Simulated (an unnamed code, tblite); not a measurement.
## How well does each level of theory give the band gap of wurtzite ZnS (high-temperature phase)?

Reference value: 3.91 eV (measured, temperature not stated, not corrected to a static lattice; as tabulated in Aras and Kılıç (2014), arXiv:1312.4272).

```csv
level (code),value (eV),cell (Å³/atom)
GFN1-xTB (tblite),0.00,22.48
LDA (unnamed code),1.96 (direct),19.60
PBE (unnamed code),___,19.60
RPBE (unnamed code),2.39 (direct),19.60
PBE-D3(BJ) (unnamed code),2.24 (direct),19.44
PBE-D4 (unnamed code),2.24 (direct),19.46
PBEsol-D3(BJ) (unnamed code),___,18.69
rVV10 (unnamed code),___,20.30
r²SCAN-D4 (unnamed code),___,19.36
dielectric-dependent PBE hybrid (unnamed code),3.49 (direct),19.60
LC-ωPBE (unnamed code),8.47 (direct),19.10
Hartree–Fock (unnamed code),10.34 (direct),19.60
```

Question: Some entries are withheld; supply them.

Answer: 
- PBE (unnamed code), value (eV): 2.22 (direct)
- PBEsol-D3(BJ) (unnamed code), value (eV): 2.28 (direct)
- rVV10 (unnamed code), value (eV): 1.82 (direct)
- r²SCAN-D4 (unnamed code), value (eV): 2.83 (direct)

Differences against the reference: GFN1-xTB -3.91 eV, LDA -1.95 eV, PBE -1.69 eV, RPBE -1.52 eV, PBE-D3(BJ) -1.67 eV, PBE-D4 -1.67 eV, PBEsol-D3(BJ) -1.63 eV, rVV10 -2.09 eV, r²SCAN-D4 -1.08 eV, dielectric-dependent PBE hybrid -0.42 eV, LC-ωPBE +4.56 eV, Hartree–Fock +6.43 eV.

Leaving aside GFN1-xTB (doubt noted below): Closest of the ranked levels: dielectric-dependent PBE hybrid (-0.42 eV). Farthest off among them: Hartree–Fock (+6.43 eV).

Density-functional gaps are differences of (generalised) Kohn–Sham levels of a static lattice; semilocal ones lie below quasiparticle gaps as a rule. Measured gaps hold zero-point and thermal shifts unless a correction is named. A gap of zero means that the bands touch or overlap; how far they overlap is not shown.  The dielectric-dependent PBE hybrid took an exact-exchange fraction of 0.171 (1/ε∞ as computed). Dielectric-dependent PBE hybrid, LC-ωPBE, Hartree–Fock: the gap is read on the k mesh of the run alone and can be too large. GFN1-xTB: the method was fitted mainly to molecules. Values are at the level's own relaxed cell; LDA at the measured cell; PBE at the measured cell; RPBE at the measured cell; dielectric-dependent PBE hybrid at the measured cell; Hartree–Fock at the measured cell. Cutoffs and k meshes differ between the levels. The unnamed code's density-functional and Hartree–Fock values are scalar-relativistic unless marked +SOC, with PAW data made under PBE.

Differences are worked out from the printed values.
